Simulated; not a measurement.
**Si₂H₄ (triplet): one geometry, many settings at distance Si1–H5 along a hydrogen transfer = 1.727 Å**

What do other methods and options give for Si₂H₄ (triplet) at this geometry, and how long do they take?

Method: the settings change from run to run; program: unnamed code, Gaussian basis.

10 further runs of the same task are left out: 10 that didn't finish.

### 1 What is computed

The geometry derives from fragments relaxed apart (PBE0/def2-TZVP) and kept rigid, so it is no stationary point. A hydrogen atom is moved between rigid fragments.

6 atoms, charge 0, spin multiplicity 3.

Atoms are counted from 1 here; the program's logs count them from 0.

Bond lengths: Si1–H2 1.485 Å, Si1–H3 1.485 Å, Si1–H4 1.485 Å. Angles: H2–Si1–H3 109.5°, H2–Si1–H4 109.5°, H3–Si1–H4 109.5°.

### 2 CASCI(12,7)/STO-3G

Input file in.yaml:

```yaml
crystal:
  periodic: [false, false, false]
  atoms:
    - {symbol: Si, position_ang: [-1.764220, 0.000000, 0.000000]}
    - {symbol: H, position_ang: [-2.259092, 1.399708, 0.000000]}
    - {symbol: H, position_ang: [-2.259091, -0.699854, 1.212183]}
    - {symbol: H, position_ang: [-2.259092, -0.699854, -1.212182]}
    - {symbol: H, position_ang: [-0.037220, 0.000000, 0.000000]}
    - {symbol: Si, position_ang: [2.008780, 0.000000, 0.000000]}
basis:
  gaussian: {orbitals: STO-3G, fitting: {mean_field: def2-universal-jkfit}}
magnetization: {spin_polarized: false, initial_magnetization: 2}
correlation: {active_space: {window: {electrons: 12, orbitals: 7}, fixed_orbitals: true, states: [{multiplicity: 3, weights: [1, 0.5]}], root: 1}}
output: {forces: true}
```

Launch:

```
> dft run in.yaml --threads 1 --pin off --events-out ev --progress --plain --max-ram 2393MiB
```

Output:

```text
Functional definition: HF
  name "HF"
  cite "Fock, Z. Phys. 61, 126 (1930) doi:10.1007/BF01340294"
  parent pbe
  exchange = exact_x
  correlation = 0
328 factors; integrals over basis functions are off by at most 7.5e-3 eV
mean field evaluation 1: about -15600.7207 eV, gradient 6.5e0 eV
mean field evaluation 2: about -15601.1702 eV, gradient 1.9e0 eV
mean field evaluation 4: about -15601.2363 eV, gradient 7.6e-2 eV
mean field evaluation 8: about -15601.2498 eV, gradient 2.7e-1 eV
mean field evaluation 16: about -15601.2295 eV, gradient 9.6e-1 eV
mean field evaluation 32: about -15601.4184 eV, gradient 1.1e-6 eV
mean field -15601.41839718 eV, -573.3415510750 hartree, gradient 1.1e-6 eV, S^2 2.000000; 7 other end points of the search recorded, 0 dependent functions left out
reference -15601.41839718 eV, -573.3415510750 hartree; 17, 15 occupied and 5, 7 virtual orbitals, 328 factors
state -15601.41839718 eV, -573.3415510750 hartree
state -15592.74344874 eV, -573.0227526002 hartree
the calculation of the forces begins
Total energy: -15592.74344874 eV, -573.0227526002 hartree
Atom 0 at    -1.764220     0.000000     0.000000 Å, force     2.533709     0.000006    -0.000000 eV/Å
Atom 1 at    -2.259092     1.399708     0.000000 Å, force     0.771774    -1.519790     0.000000 eV/Å
Atom 2 at    -2.259091    -0.699854     1.212183 Å, force     0.771770     0.759891    -1.316171 eV/Å
Atom 3 at    -2.259092    -0.699854    -1.212182 Å, force     0.771770     0.759892     1.316170 eV/Å
Atom 4 at    -0.037220     0.000000     0.000000 Å, force    -4.024304     0.000001     0.000001 eV/Å
Atom 5 at     2.008780     0.000000     0.000000 Å, force    -0.824719     0.000000     0.000000 eV/Å
Dipole moment:    -0.425557     0.000000     0.000000 e Å
```

Wall time 0.3 s (1 thread of Arm Neoverse V2, shared host).

From the report: 20 determinants; active occupations (of the averaged states) 2.00, 2.00, 2.00, 2.00, 1.67, 1.33, 1.00.

### 3 MP2 on ROHF/cc-pVDZ

in.yaml: that of step 2 with these lines changed.

```diff
@@ -10,5 +10,5 @@
 basis:
-  gaussian: {orbitals: STO-3G, fitting: {mean_field: def2-universal-jkfit}}
+  gaussian: {orbitals: cc-pVDZ}
 magnetization: {spin_polarized: false, initial_magnetization: 2}
-correlation: {active_space: {window: {electrons: 12, orbitals: 7}, fixed_orbitals: true, states: [{multiplicity: 3, weights: [1, 0.5]}], root: 1}}
-output: {forces: true}
+correlation: {method: mp2, electrons: outside_noble_gas}
+scf: {lower_state_search: light}
```

The command is unchanged.

Output (excerpt; [...] marks lines left out):

```text
Functional definition: HF
  name "HF"
  cite "Fock, Z. Phys. 61, 126 (1930) doi:10.1007/BF01340294"
  parent pbe
[...]
538 factors; integrals over basis functions are off by at most 1.8e-3 eV
[...]
mean field -15784.61115652 eV, -580.0737608083 hartree, gradient 2.3e-6 eV, S^2 2.000000; 7 other end points of the search recorded, 0 dependent functions left out
[...]
10 core orbitals not correlated: weight in the atoms' cores, before any rotation towards them, 1.000 or more for the frozen orbitals, at most 0.000 for the correlated occupied ones
reference -15784.61115652 eV, -580.0737608083 hartree; 7, 5 occupied and 39, 41 virtual orbitals, 538 factors
second order -4.61310798 eV of doubles, -0.06695878 eV of singles
Total energy: -15789.29122327 eV, -580.2457500894 hartree
```

Run time: 1.8 s. Hardware: 1 thread of Arm Neoverse V2, shared host.

### 4 CCSD/cc-pVDZ

in.yaml: that of step 3 with these lines changed.

```diff
@@ -12,3 +12,5 @@
 magnetization: {spin_polarized: false, initial_magnetization: 2}
-correlation: {method: mp2, electrons: outside_noble_gas}
-scf: {lower_state_search: light}
+hamiltonian: {xc: {name: PBE0}}
+correlation: {method: ccsd, electrons: valence}
+scf: {lower_state_search: off}
+output: {forces: true}
```

Launched as before.

Output (excerpt; [...] marks lines left out):

```text
Functional definition: PBE0
  name "PBE0"
  cite "Adamo & Barone, J. Chem. Phys. 110, 6158 (1999) doi:10.1063/1.478522"
  cite "Perdew, Burke & Ernzerhof, Phys. Rev. Lett. 77, 3865 (1996) doi:10.1103/PhysRevLett.77.3865"
  parent pbe
[...]
538 factors; integrals over basis functions are off by at most 1.8e-3 eV
[...]
mean field -15809.45782396 eV, -580.9868589950 hartree, gradient 3.7e-6 eV, S^2 2.000000; 0 other end points of the search recorded, 0 dependent functions left out
10 core orbitals not correlated: weight in the atoms' cores, before any rotation towards them, 1.000 or more for the frozen orbitals, at most 0.000 for the correlated occupied ones
reference -15784.28978338 eV, -580.0619505635 hartree; 7, 5 occupied and 39, 41 virtual orbitals, 538 factors
second order -4.80746301 eV of doubles, -0.25381626 eV of singles
cycle   1  -5.92775616 eV  change   -8.7e-1 eV  update   7.2e-2
[...]
cycle  15  -6.25278912 eV  change    2.4e-7 eV  update   1.6e-7
[...]
Total energy: -15790.54257251 eV, -580.2917363254 hartree
Atom 0 at    -1.764220     0.000000     0.000000 Å, force     1.833998     0.000005    -0.000000 eV/Å
Atom 1 at    -2.259092     1.399708     0.000000 Å, force     0.180581     0.083052    -0.000000 eV/Å
Atom 2 at    -2.259091    -0.699854     1.212183 Å, force     0.180578    -0.041529     0.071931 eV/Å
Atom 3 at    -2.259092    -0.699854    -1.212182 Å, force     0.180578    -0.041529    -0.071931 eV/Å
Atom 4 at    -0.037220     0.000000     0.000000 Å, force    -2.368801     0.000000     0.000000 eV/Å
Atom 5 at     2.008780     0.000000     0.000000 Å, force    -0.006933     0.000000     0.000000 eV/Å
Dipole moment:    -0.454868    -0.000000     0.000000 e Å
Checks for a lower state left out: starts, cluster_reference, orbital_swaps, neighbouring_geometries, increment
```

It took 8 s on 1 thread of Arm Neoverse V2, shared host.

From the report: correlation -6.2528 eV; T1 0.021; largest double amplitude 0.07. The orbitals are Kohn-Sham ones, so correlation energy and T1 don't compare with those on Hartree-Fock orbitals.

### 5 MP2 on ROHF/cc-pVDZ

in.yaml: that of step 4 with these lines changed.

```diff
@@ -12,5 +12,3 @@
 magnetization: {spin_polarized: false, initial_magnetization: 2}
-hamiltonian: {xc: {name: PBE0}}
-correlation: {method: ccsd, electrons: valence}
-scf: {lower_state_search: off}
-output: {forces: true}
+correlation: {method: mp2, electrons: valence}
+accuracy: high
```

Launched as before.

Output (excerpt; [...] marks lines left out):

```text
Functional definition: HF
  name "HF"
  cite "Fock, Z. Phys. 61, 126 (1930) doi:10.1007/BF01340294"
  parent pbe
[...]
1230 factors; integrals over basis functions are off by at most 4.0e-9 eV
[...]
mean field -15784.61120763 eV, -580.0737626867 hartree, gradient 8.3e-9 eV, S^2 2.000000; 7 other end points of the search recorded, 0 dependent functions left out
[...]
10 core orbitals not correlated: weight in the atoms' cores, before any rotation towards them, 1.000 or more for the frozen orbitals, at most 0.000 for the correlated occupied ones
reference -15784.61120763 eV, -580.0737626867 hartree; 7, 5 occupied and 39, 41 virtual orbitals, 1230 factors
second order -4.61315449 eV of doubles, -0.06695893 eV of singles
Total energy: -15789.29132105 eV, -580.2457536827 hartree
```

Wall time 3.2 s (1 thread of Arm Neoverse V2, shared host).

### 6 The runs in one table

Where basis and cores are those of an earlier UCCSDT(Q)/cc-pVDZ run (-15790.7897 eV), and the state is the same kind, the miss against it is given.

```
                                            level         correlated  functions  energy (eV)  from UCCSDT(Q) (meV)   time
CASCI(12,7)/STO-3G (excited root 1 of an average)                            22  -15592.7434                        0.3 s
                              MP2 on ROHF/cc-pVDZ  outside noble gas         56  -15789.2912                1498.5  1.8 s
                  CCSD/cc-pVDZ (on PBE0 orbitals)            valence         56  -15790.5426                 247.2    8 s
                              MP2 on ROHF/cc-pVDZ            valence         56  -15789.2913                1498.4  3.2 s
```

### 7 Summary of results

| quantity | value |
| --- | --- |
| runs | 4 |
| quickest | CASCI(12,7)/STO-3G (excited root 1 of an average), 0.3 s |
| slowest | CCSD/cc-pVDZ (on PBE0 orbitals), 8 s |

In words: Total energies in different bases, with other cores or another treatment of relativity can't be set against each other. CCSD/cc-pVDZ (on PBE0 orbitals) took 27 times as long as CASCI(12,7)/STO-3G (excited root 1 of an average); the jobs differ in more than the method. Among the correlated runs with a miss given, it spans +247 to +1499 meV. Cores frozen from Kohn-Sham orbitals shift the total energy.
